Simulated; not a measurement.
# AlBH4O: a spread of methods and bases

How do the results and run time of AlBH4O respond when the settings are drawn wide?

Method: the settings change from run to run; program: unnamed code, Gaussian basis.

### Step 1. The relaxed structure

The structure was relaxed beforehand with PBE0-D4 in a triple-zeta def2 set.

SMILES `[BH2][AlH][OH]`, 7 atoms, charge 0, spin multiplicity 1.

Atoms are counted from 1 here; the program's logs count them from 0.

Bond lengths: B1–Al2 2.121 Å, B1–H4 1.199 Å, B1–H5 1.199 Å, Al2–O3 1.703 Å, Al2–H6 1.595 Å, O3–H7 0.956 Å. Angles: Al2–B1–H4 122.7°, Al2–B1–H5 122.7°, H4–B1–H5 114.6°, B1–Al2–O3 116.4°, B1–Al2–H6 125.1°, O3–Al2–H6 118.5°, Al2–O3–H7 123.0°.

### Step 2. r2SCANh/def2-TZVP

This run has finite nuclei, D3(BJ) with three-body dispersion.

Contents of in.yaml:

```yaml
crystal:
  periodic: [false, false, false]
  atoms:
    - {symbol: B, position_ang: [-1.318820, 0.360371, -0.676887]}
    - {symbol: Al, position_ang: [0.400563, 0.053410, 0.526912]}
    - {symbol: O, position_ang: [1.617761, -0.939738, -0.129806]}
    - {symbol: H, position_ang: [-2.283565, -0.350122, -0.622216]}
    - {symbol: H, position_ang: [-1.413527, 1.270896, -1.451795]}
    - {symbol: H, position_ang: [0.627474, 0.676941, 1.977666]}
    - {symbol: H, position_ang: [2.431313, -1.139758, 0.330426]}
basis:
  gaussian: {orbitals: def2-TZVP, nuclear_model: gaussian}
hamiltonian: {xc: {name: r2SCANh}, dispersion: d3bjatm}
```

The run is started by

```sh
$ dft run in.yaml --threads 2 --pin off --events-out ev --progress --plain --max-ram 4352MiB
```

Output:

```text
Functional definition: r2SCANh
  name "r2SCANh"
  cite "Bursch, Neugebauer, Ehlert & Grimme, J. Chem. Phys. 156, 134105 (2022) doi:10.1063/5.0086040"
  cite "Furness, Kaplan, Ning, Perdew & Sun, J. Phys. Chem. Lett. 11, 8208 (2020) doi:10.1021/acs.jpclett.0c02405"
  cite "Furness, Kaplan, Ning, Perdew & Sun, J. Phys. Chem. Lett. 11, 9248 (2020) doi:10.1021/acs.jpclett.0c03077"
  parent r2scan
  parameter a = 0.1
  parameter k0 = 0.174
  parameter k1 = 0.065
  parameter a1 = 4.9479
  exchange = (1 - a)*r2scan_x(k0 = k0, k1 = k1, a1 = a1) + a*exact_x
  correlation = r2scan_c
755 factors; their error is unknown
mean field evaluation 1: about -9377.6208 eV, gradient 6.1e1 eV
mean field evaluation 2: about -9351.2827 eV, gradient 1.2e2 eV
mean field evaluation 4: about -9384.0469 eV, gradient 4.3e0 eV
mean field evaluation 8: about -9384.1083 eV, gradient 3.7e-2 eV
mean field evaluation 16: about -9384.1056 eV, gradient 4.5e-5 eV
mean field -9384.10558415 eV, -344.8595194424 hartree, gradient 4.5e-5 eV, S^2 0.000000; 0 other end points of the search recorded, 0 dependent functions left out
reference -9384.10559698 eV, -344.8595199137 hartree; 15, 15 occupied and 108, 108 virtual orbitals, 755 factors
Total energy: -9384.13114125 eV, -344.8604586484 hartree
```

It took 2.5 s on 2 threads of Arm Neoverse V1, shared host.

### Step 3. RPBE/def2-mTZVPP

Options: multiplicity 3, coordinates scaled by 0.92, finite nuclei, D4 dispersion.

Contents of in.yaml:

```yaml
crystal:
  periodic: [false, false, false]
  atoms:
    - {symbol: B, position_ang: [-1.213314, 0.331542, -0.622736]}
    - {symbol: Al, position_ang: [0.368518, 0.049137, 0.484759]}
    - {symbol: O, position_ang: [1.488340, -0.864559, -0.119421]}
    - {symbol: H, position_ang: [-2.100880, -0.322113, -0.572439]}
    - {symbol: H, position_ang: [-1.300445, 1.169224, -1.335652]}
    - {symbol: H, position_ang: [0.577276, 0.622786, 1.819453]}
    - {symbol: H, position_ang: [2.236808, -1.048577, 0.303992]}
basis:
  gaussian: {orbitals: def2-mTZVPP, nuclear_model: gaussian}
magnetization: {spin_polarized: true, initial_magnetization: 2}
hamiltonian: {xc: {name: RPBE}, dispersion: d4}
```

Same command.

Output:

```text
Functional definition: RPBE
  name "RPBE"
  cite "Hammer, Hansen & Nørskov, Phys. Rev. B 59, 7413 (1999) doi:10.1103/PhysRevB.59.7413"
  cite "Perdew, Burke & Ernzerhof, Phys. Rev. Lett. 77, 3865 (1996) doi:10.1103/PhysRevLett.77.3865"
  parameter kappa = 0.804
  parameter beta = 0.06672455060314922
  exchange = rpbe_x(kappa = kappa, mu = beta*pi^2/3)
  correlation = pbe_c(beta = beta)
788 factors; their error is unknown
mean field evaluation 1: about -9369.6817 eV, gradient 5.4e1 eV
mean field evaluation 2: about -9300.0980 eV, gradient 1.2e2 eV
mean field evaluation 4: about -9379.0269 eV, gradient 2.0e1 eV
mean field evaluation 8: about -9382.0348 eV, gradient 1.4e-1 eV
mean field evaluation 16: about -9382.0178 eV, gradient 1.2e-4 eV
mean field -9382.01779081 eV, -344.7827944523 hartree, gradient 1.9e-5 eV, S^2 2.005313; 0 other end points of the search recorded, 0 dependent functions left out
reference -9382.01784213 eV, -344.7827963383 hartree; 16, 14 occupied and 69, 71 virtual orbitals, 788 factors
Total energy: -9382.34878934 eV, -344.7949584239 hartree
```

It took 1.4 s on 2 threads of Arm Neoverse V1, shared host.

⟨S²⟩ 2.005.

### Step 4. B3LYP/def2-TZVPD

Options: a point charge of 1.00 e beside it.

Contents of in.yaml:

```yaml
crystal:
  periodic: [false, false, false]
  atoms:
    - {symbol: B, position_ang: [-1.318820, 0.360371, -0.676887]}
    - {symbol: Al, position_ang: [0.400563, 0.053410, 0.526912]}
    - {symbol: O, position_ang: [1.617761, -0.939738, -0.129806]}
    - {symbol: H, position_ang: [-2.283565, -0.350122, -0.622216]}
    - {symbol: H, position_ang: [-1.413527, 1.270896, -1.451795]}
    - {symbol: H, position_ang: [0.627474, 0.676941, 1.977666]}
    - {symbol: H, position_ang: [2.431313, -1.139758, 0.330426]}
basis:
  gaussian: {orbitals: def2-TZVPD, point_charges: [{charge: 1.00, position_ang: [7.028, 0.738, 0.275]}]}
hamiltonian: {xc: {name: B3LYP}}
output: {forces: true}
```

Same command.

Output, shortened:

```text
Functional definition: B3LYP
  name "B3LYP"
  cite "Stephens, Devlin, Chabalowski & Frisch, J. Phys. Chem. 98, 11623 (1994) doi:10.1021/j100096a001"
  cite "Becke, Phys. Rev. A 38, 3098 (1988) doi:10.1103/PhysRevA.38.3098"
  cite "Lee, Yang & Parr, Phys. Rev. B 37, 785 (1988) doi:10.1103/PhysRevB.37.785"
  cite "Vosko, Wilk & Nusair, Can. J. Phys. 58, 1200 (1980) doi:10.1139/p80-159"
[...]
833 factors; their error is unknown
[...]
mean field -9387.65539502 eV, -344.9899725854 hartree, gradient 2.6e-5 eV, S^2 0.000000; 0 other end points of the search recorded, 0 dependent functions left out
[...]
reference -9387.65568954 eV, -344.9899834091 hartree; 15, 15 occupied and 141, 141 virtual orbitals, 833 factors
Total energy: -9387.65568954 eV, -344.9899834091 hartree
Atom 0 at    -1.318820     0.360371    -0.676887 Å, force    -0.119985     0.023199    -0.098442 eV/Å
Atom 1 at     0.400563     0.053410     0.526912 Å, force    -0.578301     0.207726     0.165120 eV/Å
Atom 2 at     1.617761    -0.939738    -0.129806 Å, force     0.390079    -0.032105    -0.169590 eV/Å
Atom 3 at    -2.283565    -0.350122    -0.622216 Å, force     0.127691     0.070094     0.016037 eV/Å
Atom 4 at    -1.413527     1.270896    -1.451795 Å, force     0.025724    -0.084061     0.079630 eV/Å
Atom 5 at     0.627474     0.676941     1.977666 Å, force     0.121442    -0.033669    -0.074081 eV/Å
Atom 6 at     2.431313    -1.139758     0.330426 Å, force     0.025637    -0.158849     0.095216 eV/Å
Dipole moment:    -0.096752     0.034609     0.129472 e Å
```

It took 3.1 s on 2 threads of Arm Neoverse V1, shared host.

Largest force 0.636 eV/Å, dipole 0.79 D.

### Step 5. PBE0-DH/6-31G*

This run has atoms shaken by 0.03 Å.

Contents of in.yaml:

```yaml
crystal:
  periodic: [false, false, false]
  atoms:
    - {symbol: B, position_ang: [-1.359789, 0.372250, -0.660018]}
    - {symbol: Al, position_ang: [0.407014, 0.077550, 0.559758]}
    - {symbol: O, position_ang: [1.660350, -0.977028, -0.139715]}
    - {symbol: H, position_ang: [-2.262955, -0.366802, -0.647011]}
    - {symbol: H, position_ang: [-1.361583, 1.254702, -1.391803]}
    - {symbol: H, position_ang: [0.596026, 0.656134, 1.987843]}
    - {symbol: H, position_ang: [2.422134, -1.149918, 0.351144]}
basis:
  gaussian: {orbitals: "6-31G*"}
hamiltonian: {xc: {name: PBE0-DH}}
```

The command is unchanged.

Output, shortened:

```text
Functional definition: PBE0-DH
  name "PBE0-DH"
  cite "Brémond & Adamo, J. Chem. Phys. 135, 024106 (2011) doi:10.1063/1.3604569"
  cite "Perdew, Burke & Ernzerhof, Phys. Rev. Lett. 77, 3865 (1996) doi:10.1103/PhysRevLett.77.3865"
[...]
557 factors; integrals over basis functions are off by at most 5.6e-4 eV
[...]
mean field -9375.65561855 eV, -344.5489889342 hartree, gradient 2.9e-6 eV, S^2 0.000000; 0 other end points of the search recorded, 0 dependent functions left out
7 core orbitals not correlated: weight in the atoms' cores, before any rotation towards them, 1.000 or more for the frozen orbitals, at most 0.000 for the correlated occupied ones
reference -9375.65563940 eV, -344.5489897004 hartree; 8, 8 occupied and 42, 42 virtual orbitals, 557 factors
second order -10.25906229 eV of doubles, -0.00000000 eV of singles
Total energy: -9376.93802219 eV, -344.5961163986 hartree
```

It took 1 s on 2 threads of Arm Neoverse V1, shared host.

### Step 6. wB97M-V/cc-pVTZ-DK

This run has charge +1, multiplicity 2.

Contents of in.yaml:

```yaml
crystal:
  periodic: [false, false, false]
  atoms:
    - {symbol: B, position_ang: [-1.318820, 0.360371, -0.676887]}
    - {symbol: Al, position_ang: [0.400563, 0.053410, 0.526912]}
    - {symbol: O, position_ang: [1.617761, -0.939738, -0.129806]}
    - {symbol: H, position_ang: [-2.283565, -0.350122, -0.622216]}
    - {symbol: H, position_ang: [-1.413527, 1.270896, -1.451795]}
    - {symbol: H, position_ang: [0.627474, 0.676941, 1.977666]}
    - {symbol: H, position_ang: [2.431313, -1.139758, 0.330426]}
basis:
  gaussian: {orbitals: cc-pVTZ-DK}
total_charge: 1
magnetization: {spin_polarized: true, initial_magnetization: 1}
hamiltonian: {xc: {name: wB97M-V}}
output: {forces: true}
```

The command is unchanged.

Output, shortened:

```text
Functional definition: wB97M-V
  name "wB97M-V"
  cite "Mardirossian & Head-Gordon, J. Chem. Phys. 144, 214110 (2016) doi:10.1063/1.4952647"
  cite "Becke, J. Chem. Phys. 107, 8554 (1997) doi:10.1063/1.475007"
  cite "Vydrov & Van Voorhis, J. Chem. Phys. 133, 244103 (2010) doi:10.1063/1.3521275"
  # Of w^i u^j: cxij and so on, Table III.
[...]
  gx(w, u) = 1 - cx + cx01*u + cx10*w
  gss(w, u) = css00 + css04*u^4 + css10*w + css20*w^2 + css43*w^4*u^3
  gos(w, u) = cos00 + cos10*w + (cos20 + cos21*u)*w^2 + (cos60 + cos61*u)*w^6
[...]
      + integral(e_c_pw_mod_opposite_spin*gos(b97_w_opposite, b97_u_opposite)) + vv10(b, c)
890 factors; their error is unknown
213 factors; integrals over basis functions are off by at most 1.8e-5 eV
[...]
mean field -9388.38746405 eV, -345.0168756262 hartree, gradient 8.5e-5 eV, S^2 0.761872; 2 other end points of the search recorded, 0 dependent functions left out
[...]
reference -9388.38751790 eV, -345.0168776052 hartree; 15, 14 occupied and 135, 136 virtual orbitals, 890 factors
Total energy: -9388.38751790 eV, -345.0168776052 hartree
Relativity: scalar
Atom 0 at    -1.318820     0.360371    -0.676887 Å, force    -2.707312     0.616831    -1.637319 eV/Å
Atom 1 at     0.400563     0.053410     0.526912 Å, force     2.483927    -1.272561     0.127496 eV/Å
Atom 2 at     1.617761    -0.939738    -0.129806 Å, force    -1.369848     0.941163     0.397282 eV/Å
Atom 3 at    -2.283565    -0.350122    -0.622216 Å, force     0.712762    -0.415559     0.651990 eV/Å
Atom 4 at    -1.413527     1.270896    -1.451795 Å, force     0.966327     0.057021     0.409759 eV/Å
Atom 5 at     0.627474     0.676941     1.977666 Å, force    -0.483028     0.333858     0.144018 eV/Å
Atom 6 at     2.431313    -1.139758     0.330426 Å, force     0.397172    -0.260753    -0.093226 eV/Å
Dipole moment:    -0.555171     0.431323     0.256623 e Å
```

It took 14 s on 2 threads of Arm Neoverse V1, shared host; peak memory 0.46 GiB.

Largest force 3.223 eV/Å, ⟨S²⟩ 0.762.

### Step 7. r2SCAN/aug-cc-pVTZ

This run has atoms shaken by 0.03 Å, rVV10 dispersion, the search for lower states set to full.

Contents of in.yaml:

```yaml
crystal:
  periodic: [false, false, false]
  atoms:
    - {symbol: B, position_ang: [-1.326007, 0.393266, -0.689164]}
    - {symbol: Al, position_ang: [0.427957, 0.060411, 0.543897]}
    - {symbol: O, position_ang: [1.617156, -0.999640, -0.091067]}
    - {symbol: H, position_ang: [-2.313709, -0.321291, -0.629766]}
    - {symbol: H, position_ang: [-1.432176, 1.311514, -1.503200]}
    - {symbol: H, position_ang: [0.585155, 0.781051, 1.986433]}
    - {symbol: H, position_ang: [2.395969, -1.103884, 0.310541]}
basis:
  gaussian: {orbitals: aug-cc-pVTZ}
hamiltonian: {xc: {name: r2SCAN}, dispersion: rvv10}
scf: {lower_state_search: full}
```

The command is unchanged.

Output, shortened:

```text
Functional definition: r2SCAN+rVV10
  name "r2SCAN+rVV10"
  cite "Furness, Kaplan, Ning, Perdew & Sun, J. Phys. Chem. Lett. 11, 8208 (2020) doi:10.1021/acs.jpclett.0c02405"
  cite "Furness, Kaplan, Ning, Perdew & Sun, J. Phys. Chem. Lett. 11, 9248 (2020) doi:10.1021/acs.jpclett.0c03077"
  cite "Vydrov & Van Voorhis, J. Chem. Phys. 133, 244103 (2010) doi:10.1063/1.3521275"
  cite "Sabatini, Gorni & de Gironcoli, Phys. Rev. B 87, 041108(R) (2013) doi:10.1103/PhysRevB.87.041108"
  cite "Ning et al., Phys. Rev. B 106, 075422 (2022) doi:10.1103/PhysRevB.106.075422"
  parent "r2scan"
[...]
1062 factors; their error is unknown
[...]
mean field -9382.82828129 eV, -344.8125794280 hartree, gradient 2.1e-5 eV, S^2 0.000000; 1 other end points of the search recorded, 0 dependent functions left out
reference -9382.82830066 eV, -344.8125801398 hartree; 15, 15 occupied and 219, 219 virtual orbitals, 1062 factors
Total energy: -9382.82830066 eV, -344.8125801398 hartree
```

Wall time 15 s (2 threads of Arm Neoverse V1, shared host).

### Step 8. B2PLYP/x2c-TZVPPall

This run has unrestricted orbitals, atoms shaken by 0.15 Å, high accuracy.

Contents of in.yaml:

```yaml
crystal:
  periodic: [false, false, false]
  atoms:
    - {symbol: B, position_ang: [-1.171782, 0.101082, -0.543076]}
    - {symbol: Al, position_ang: [0.524844, -0.040839, 0.439794]}
    - {symbol: O, position_ang: [1.694258, -0.900469, -0.089524]}
    - {symbol: H, position_ang: [-2.423927, -0.267225, -0.814898]}
    - {symbol: H, position_ang: [-1.310580, 1.065905, -1.606538]}
    - {symbol: H, position_ang: [0.776521, 0.322070, 1.987648]}
    - {symbol: H, position_ang: [2.389043, -1.128135, 0.231165]}
basis:
  gaussian: {orbitals: x2c-TZVPPall}
magnetization: {spin_polarized: true, initial_magnetization: 0}
hamiltonian: {xc: {name: B2PLYP}}
accuracy: high
output: {forces: true}
```

Launched as before.

Output, shortened:

```text
Functional definition: B2PLYP
  name "B2PLYP"
  cite "Grimme, J. Chem. Phys. 124, 034108 (2006) doi:10.1063/1.2148954"
  cite "Becke, Phys. Rev. A 38, 3098 (1988) doi:10.1103/PhysRevA.38.3098"
  cite "Lee, Yang & Parr, Phys. Rev. B 37, 785 (1988) doi:10.1103/PhysRevB.37.785"
[...]
2712 factors; integrals over basis functions are off by at most 4.4e-9 eV
[...]
mean field -9388.74060004 eV, -345.0298531346 hartree, gradient 6.5e-8 eV, S^2 0.000000; 0 other end points of the search recorded, 0 dependent functions left out
7 core orbitals not correlated: weight in the atoms' cores, before any rotation towards them, 1.000 or more for the frozen orbitals, at most 0.000 for the correlated occupied ones
reference -9388.74062646 eV, -345.0298541054 hartree; 8, 8 occupied and 145, 145 virtual orbitals, 2712 factors
second order -13.59278274 eV of doubles, -0.00000000 eV of singles
[...]
Total energy: -9392.41067780 eV, -345.1647260046 hartree
Relativity: scalar
Atom 0 at    -1.171782     0.101082    -0.543076 Å, force    -4.719115     2.033464    -4.606223 eV/Å
Atom 1 at     0.524844    -0.040839     0.439794 Å, force    -2.873458     2.408150     3.873481 eV/Å
Atom 2 at     1.694258    -0.900469    -0.089524 Å, force    -8.421629     1.133874    -8.112365 eV/Å
Atom 3 at    -2.423927    -0.267225    -0.814898 Å, force     2.278027    -0.078951     1.283193 eV/Å
Atom 4 at    -1.310580     1.065905    -1.606538 Å, force     0.977716    -1.525215     2.161979 eV/Å
Atom 5 at     0.776521     0.322070     1.987648 Å, force    -0.266365     0.388971    -0.288059 eV/Å
Atom 6 at     2.389043    -1.128135     0.231165 Å, force    13.024825    -4.360293     5.687995 eV/Å
Dipole moment:     0.189620     0.018515     0.022866 e Å
```

Wall time 47 s (2 threads of Arm Neoverse V1, shared host); peak memory 1.1 GiB.

Largest force 14.866 eV/Å, dipole 0.92 D, ⟨S²⟩ 0.000.

### Step 9. BLYP/cc-pVTZ-DK

Options: multiplicity 3, finite nuclei, D3(BJ) dispersion.

Contents of in.yaml:

```yaml
crystal:
  periodic: [false, false, false]
  atoms:
    - {symbol: B, position_ang: [-1.318820, 0.360371, -0.676887]}
    - {symbol: Al, position_ang: [0.400563, 0.053410, 0.526912]}
    - {symbol: O, position_ang: [1.617761, -0.939738, -0.129806]}
    - {symbol: H, position_ang: [-2.283565, -0.350122, -0.622216]}
    - {symbol: H, position_ang: [-1.413527, 1.270896, -1.451795]}
    - {symbol: H, position_ang: [0.627474, 0.676941, 1.977666]}
    - {symbol: H, position_ang: [2.431313, -1.139758, 0.330426]}
basis:
  gaussian: {orbitals: cc-pVTZ-DK, nuclear_model: gaussian}
magnetization: {spin_polarized: true, initial_magnetization: 2}
hamiltonian: {xc: {name: BLYP}, dispersion: d3bj}
```

Launched as before.

Output:

```text
Functional definition: BLYP
  name "BLYP"
  cite "Becke, Phys. Rev. A 38, 3098 (1988) doi:10.1103/PhysRevA.38.3098"
  cite "Lee, Yang & Parr, Phys. Rev. B 37, 785 (1988) doi:10.1103/PhysRevB.37.785"
  parameter beta = 0.0042
  parameter a = 0.04918
  parameter b = 0.132
  parameter c = 0.2533
  parameter d = 0.349
  exchange = b88_x(beta = beta)
  correlation = lyp_c(a = a, b = b, c = c, d = d)
890 factors; their error is unknown
mean field evaluation 1: about -9385.1225 eV, gradient 5.4e1 eV
mean field evaluation 2: about -9280.7019 eV, gradient 1.3e2 eV
mean field evaluation 4: about -9390.1774 eV, gradient 2.6e1 eV
mean field evaluation 8: about -9396.9036 eV, gradient 4.1e-1 eV
mean field evaluation 16: about -9396.8875 eV, gradient 4.8e-3 eV
mean field evaluation 32: about -9394.6549 eV, gradient 4.1e0 eV
mean field -9396.88751758 eV, -345.3292468320 hartree, gradient 3.9e-5 eV, S^2 2.005258; 3 other end points of the search recorded, 0 dependent functions left out
reference -9396.88786932 eV, -345.3292597582 hartree; 16, 14 occupied and 134, 136 virtual orbitals, 890 factors
Total energy: -9397.08090414 eV, -345.3363536569 hartree
Relativity: scalar
```

Wall time 3.8 s (2 threads of Arm Neoverse V1, shared host).

⟨S²⟩ 2.005.

### Step 10. PBE/def2-TZVPP

Edit in.yaml of step 9 so:

```diff
@@ -11,4 +11,4 @@
 basis:
-  gaussian: {orbitals: cc-pVTZ-DK, nuclear_model: gaussian}
-magnetization: {spin_polarized: true, initial_magnetization: 2}
-hamiltonian: {xc: {name: BLYP}, dispersion: d3bj}
+  gaussian: {orbitals: def2-TZVPP}
+hamiltonian: {xc: {name: PBE}}
+output: {forces: true}
```

The command is unchanged.

Output, shortened:

```text
Functional definition: PBE
  name "PBE"
  cite "Perdew, Burke & Ernzerhof, Phys. Rev. Lett. 77, 3865 (1996) doi:10.1103/PhysRevLett.77.3865"
  parent pbe
[...]
825 factors; their error is unknown
[...]
mean field -9379.31603639 eV, -344.6835068085 hartree, gradient 2.4e-5 eV, S^2 0.000000; 0 other end points of the search recorded, 0 dependent functions left out
[...]
reference -9379.31608214 eV, -344.6835084900 hartree; 15, 15 occupied and 145, 145 virtual orbitals, 825 factors
Total energy: -9379.31608214 eV, -344.6835084900 hartree
Atom 0 at    -1.318820     0.360371    -0.676887 Å, force     0.083797    -0.032931     0.024523 eV/Å
Atom 1 at     0.400563     0.053410     0.526912 Å, force    -0.262688     0.190682     0.096131 eV/Å
Atom 2 at     1.617761    -0.939738    -0.129806 Å, force    -0.101601    -0.144644    -0.388268 eV/Å
Atom 3 at    -2.283565    -0.350122    -0.622216 Å, force    -0.114187    -0.066248     0.009521 eV/Å
Atom 4 at    -1.413527     1.270896    -1.451795 Å, force    -0.022185     0.104590    -0.078100 eV/Å
Atom 5 at     0.627474     0.676941     1.977666 Å, force     0.009142     0.055020     0.116407 eV/Å
Atom 6 at     2.431313    -1.139758     0.330426 Å, force     0.407721    -0.106469     0.219788 eV/Å
Dipole moment:     0.084276     0.018752     0.123814 e Å
```

Run time: 1.7 s. Hardware: 2 threads of Arm Neoverse V1, shared host.

Largest force 0.475 eV/Å, dipole 0.73 D.

### Step 11. The runs in one table

| level | charge | multiplicity | geometry | functions | energy (eV) | time |
| --- | --- | --- | --- | --- | --- | --- |
| r2SCANh/def2-TZVP | 0 | 1 | relaxed | 123 | -9384.131 | 2.5 s |
| RPBE/def2-mTZVPP | 0 | 3 | scaled | 85 | -9382.349 | 1.4 s |
| B3LYP/def2-TZVPD | 0 | 1 | relaxed, point charge | 156 | -9387.656 | 3.1 s |
| PBE0-DH/6-31G* | 0 | 1 | shaken | 57 | -9376.938 | 1 s |
| wB97M-V/cc-pVTZ-DK | 1 | 2 | relaxed | 150 | -9388.388 | 14 s |
| r2SCAN/aug-cc-pVTZ | 0 | 1 | shaken | 234 | -9382.828 | 15 s |
| B2PLYP/x2c-TZVPPall | 0 | 1 | shaken | 160 | -9392.411 | 47 s |
| BLYP/cc-pVTZ-DK | 0 | 3 | relaxed | 150 | -9397.081 | 3.8 s |
| PBE/def2-TZVPP | 0 | 1 | relaxed | 160 | -9379.316 | 1.7 s |

### Step 12. Results

| quantity | value |
| --- | --- |
| runs | 9 |
| quickest | PBE0-DH/6-31G*, 1 s |
| slowest | B2PLYP/x2c-TZVPPall, 47 s |
| spread of total energies, same state and geometry | 4.8 eV |

In words: B2PLYP/x2c-TZVPPall took 47 times as long as PBE0-DH/6-31G*. The jobs differ in tasks and options as well as level. Total energies at one charge and spin differ by 5 eV between levels, so only differences within one level mean anything. At the PBE0-D4/def2-TZVP geometry and in the same state, runs without warnings or point charges leave forces up to 0.48 eV/Å (PBE/def2-TZVPP), against 14.9 eV/Å where the atoms were moved.
